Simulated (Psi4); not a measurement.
**SO2 (sulfur dioxide): HF/def2-TZVPP**

Aim: the energy change on altering one bond length of SO2 (sulfur dioxide) at HF/def2-TZVPP, from 2 runs. 

Program for the calculation: Psi4 1.11.

3 further runs of the same task are left out: 1 that didn't finish, 2 set aside as unsound or not needed.

**Experimental background.**

NIST CCCBDB quotes, for the gas: dipole moment 1.63 D.

The results are compared with them further down.

## 1. The molecule

The species is SO2 (3 atoms), meant as a singlet with charge 0. SMILES: `O=S=O`. The shape is that of a PBE0-D4/def2-TZVP optimisation.

Bond lengths: O1–S2 1.431 Å, S2–O3 1.431 Å. Angles: O1–S2–O3 118.9°.

## 2. Energy and forces at HF/def2-TZVPP

The input, input.inp:

```
memory 2.2 GB

molecule geom {
  0 1
  O
  S 1 1.4312
  O 2 1.431201 1 118.89286
  symmetry c1
  no_reorient
  no_com
}

set {
  basis def2-TZVPP
  puream true
  e_convergence 1e-09
  d_convergence 1e-08
  scf_type pk
}

energy_value, wavefunction = gradient('hf', return_wfn=True)
oeprop(wavefunction, 'MULLIKEN_CHARGES', 'LOWDIN_CHARGES', 'WIBERG_LOWDIN_INDICES')
```

Launch:

```console
psi4 -i input.inp -o input.out -n 1
```

input.out:

```text
[...]
  Running in c1 symmetry.
[...]
  Nuclear repulsion =  108.393819598477336
[...]
  Multiplicity = 1
[...]
  Nalpha       = 16
  Nbeta        = 16
[...]
    Number of basis functions: 104
[...]
   @RHF iter   1:  -547.17225765529520   -1.81553e-01   5.56502e-03 ADIIS/DIIS
[...]
   @RHF iter  12:  -547.30310712319465   -1.70530e-12   3.48307e-09 DIIS
[...]
    Orbital Energies [Eh]
    ---------------------
    Doubly Occupied:
       1A    -92.167600     2A    -20.621986     3A    -20.621954
       4A     -9.149501     5A     -6.831249     6A     -6.830949
       7A     -6.829161     8A     -1.502209     9A     -1.399002
      10A     -0.866036    11A     -0.698228    12A     -0.692349
      13A     -0.662962    14A     -0.542530    15A     -0.521943
      16A     -0.495597
[...]
  @RHF Final Energy:  -547.30310712319465
   => Energetics <=
    Nuclear Repulsion Energy =            108.3938195984773358
    One-Electron Energy =                -970.5273433629273541
    Two-Electron Energy =                 314.8304166412553968
    Total Energy =                       -547.3031071231946498
[...]
 Multipole Moments:
 ------------------------------------------------------------------------------------
     Multipole            Electronic (a.u.)      Nuclear  (a.u.)        Total (a.u.)
 ------------------------------------------------------------------------------------
 L = 1.  Multiply by 2.5417464519 to convert [e a0] to [Debye]
 Dipole X            :         -0.7087828           -0.0052594           -0.7140422
 Dipole Y            :         -0.4183954           -0.0031046           -0.4215001
 Dipole Z            :          0.0000000            0.0000000            0.0000000
 Magnitude           :                                                    0.8291674
[...]
  -Total Gradient:
     Atom            X                  Y                   Z
    ------   -----------------  -----------------  -----------------
       1       -0.002358985471     0.056936803691    -0.000000000649
       2       -0.046351948905    -0.027360477059     0.000000001448
       3        0.048710934377    -0.029576326630    -0.000000000798
[...]
  Mulliken Charges: (a.u.)
   Center  Symbol    Alpha    Beta     Spin     Total
       1     O     4.23049  4.23049  0.00000 -0.46097
       2     S     7.53903  7.53903  0.00000  0.92194
       3     O     4.23049  4.23049  0.00000 -0.46097
   Total alpha = 16.00000, Total beta = 16.00000, Total charge =  0.00000
  Lowdin Charges: (a.u.)
   Center  Symbol    Alpha    Beta     Spin     Total
       1     O     4.16334  4.16334  0.00000 -0.32667
       2     S     7.67333  7.67333  0.00000  0.65334
       3     O     4.16334  4.16334  0.00000 -0.32667
[...]
```

Wall time 21 s (1 thread of Intel Xeon at 2.50GHz (Skylake/Cascade Lake), shared host); peak memory 0.43 GiB.

## 3. The distorted shape: the energy at HF/def2-TZVPP

The input, job.py:

```python
import psi4

psi4.set_memory('2200 MB')
psi4.set_num_threads(1)
psi4.core.set_output_file('o2s.out', False)

m = psi4.geometry("""
O     -2.467113     0.992116    -1.235052
S      0.269520     0.357380     0.186790
O      0.704900    -1.003280     0.272720
units angstrom
symmetry c1
no_reorient
no_com
""")

psi4.set_options(dict(puream=True, e_convergence=1e-09, d_convergence=1e-08, scf_type='pk'))

energy_value, wavefunction = psi4.energy('scf/def2-TZVPP', molecule=m, return_wfn=True)
psi4.oeprop(wavefunction, 'MULLIKEN_CHARGES', 'DIPOLE', 'LOWDIN_CHARGES', title='SCF')
print('E =', round(energy_value, 9))
for k, v in sorted(psi4.core.scalar_variables().items()):
    print(f'{k:45s} {v:18.10f}')
```

Launch:

```console
python job.py
```

o2s.out:

```text
[...]
  Running in c1 symmetry.
[...]
  Nuclear repulsion =   77.224083547218271
[...]
  Multiplicity = 1
[...]
  Nalpha       = 16
  Nbeta        = 16
[...]
    Number of basis functions: 104
[...]
   @RHF iter   1:  -545.86942822245624   -2.87394e-02   9.99417e-03 DIIS/ADIIS
[...]
   @RHF iter  23:  -547.03231147127451   -5.22959e-12   5.41281e-09 DIIS
[...]
    Orbital Energies [Eh]
    ---------------------
    Doubly Occupied:
       1A    -92.077423     2A    -20.690997     3A    -20.643420
       4A     -9.074785     5A     -6.755476     6A     -6.755363
       7A     -6.752006     8A     -1.452559     9A     -1.248596
      10A     -0.883609    11A     -0.653047    12A     -0.635262
      13A     -0.583511    14A     -0.571590    15A     -0.571402
      16A     -0.363640
[...]
  @RHF Final Energy:  -547.03231147127451
   => Energetics <=
    Nuclear Repulsion Energy =             77.2240835472182710
    One-Electron Energy =                -909.0874184906704158
    Two-Electron Energy =                 284.8310234721776624
    Total Energy =                       -547.0323114712745110
[...]
 Multipole Moments:
 ------------------------------------------------------------------------------------
     Multipole            Electronic (a.u.)      Nuclear  (a.u.)        Total (a.u.)
 ------------------------------------------------------------------------------------
 L = 1.  Multiply by 2.5417464519 to convert [e a0] to [Debye]
 Dipole X            :         18.5272175          -18.4916958            0.0355217
 Dipole Y            :        -10.0663955           10.6368299            0.5704345
 Dipole Z            :          8.9835358           -8.9006403            0.0828955
 Magnitude           :                                                    0.5775196
[...]
  Mulliken Charges: (a.u.)
   Center  Symbol    Alpha    Beta     Spin     Total
       1     O     4.02117  4.02117  0.00000 -0.04234
       2     S     7.80248  7.80248  0.00000  0.39504
       3     O     4.17635  4.17635  0.00000 -0.35269
   Total alpha = 16.00000, Total beta = 16.00000, Total charge =  0.00000
  Lowdin Charges: (a.u.)
   Center  Symbol    Alpha    Beta     Spin     Total
       1     O     4.03003  4.03003  0.00000 -0.06006
       2     S     7.81804  7.81804  0.00000  0.36391
       3     O     4.15193  4.15193  0.00000 -0.30386
[...]
```

The script printed:

```text
E = -547.032311471
CURRENT ENERGY                                   -547.0323114713
CURRENT REFERENCE ENERGY                         -547.0323114713
DD SOLVATION ENERGY                                 0.0000000000
HF KINETIC ENERGY                                 546.9941588608
HF POTENTIAL ENERGY                             -1094.0264703321
HF TOTAL ENERGY                                  -547.0323114713
HF VIRIAL RATIO                                     2.0000697496
NUCLEAR REPULSION ENERGY                           77.2240835472
ONE-ELECTRON ENERGY                              -909.0874184907
PCM POLARIZATION ENERGY                             0.0000000000
PE ENERGY                                           0.0000000000
SCF ITERATION ENERGY                             -547.0323114713
SCF ITERATIONS                                     23.0000000000
SCF TOTAL ENERGY                                 -547.0323114713
TWO-ELECTRON ENERGY                               284.8310234722
```

Wall time 7.8 s (1 thread of Intel Xeon at 2.50GHz (Skylake/Cascade Lake), shared host); peak memory 0.43 GiB.

## 4. Outcome

At HF/def2-TZVPP:

| quantity | value |
| --- | --- |
| first shape: total energy | -547.30311 Eh |
| first shape: dipole moment | 2.11 D |
| first shape: HOMO energy | -13.49 eV |
| first shape: LUMO energy | 0.42 eV |
| first shape: HOMO–LUMO gap | 13.91 eV |
| first shape: largest force on an atom | 2.930 eV/Å |
| distorted shape: total energy | -547.03231 Eh |
| distorted shape: dipole moment | 1.47 D |
| distorted shape: HOMO energy | -9.90 eV |
| distorted shape: LUMO energy | -0.62 eV |
| distorted shape: HOMO–LUMO gap | 9.28 eV |
| energy change with the O1–S2 bond stretched from 1.431 to 3.149 Å | 7.369 eV |

**Reading.** One bond (distorted shape) is far stretched, which a spin-restricted single reference describes badly; a broken-symmetry solution may lie lower. With the O1–S2 bond stretched from 1.431 to 3.149 Å the energy rises by 7.37 eV (711 kJ/mol). The first shape isn't relaxed at this level, so the change isn't measured from a minimum. A restricted reference can't describe the breaking bond well at this length. The largest force (first shape) is 2.93 eV/Å: the shape isn't a stationary point for this species at this level. Mulliken charges (first shape) run from -0.46 on O1 to +0.92 on S2; they depend strongly on the basis. The measured dipole moment is 1.63 D (NIST CCCBDB); the computed value is 0.48 D (29 %) too high. Mulliken charges (distorted shape) run from -0.35 on O3 to +0.40 on S2; they depend strongly on the basis.
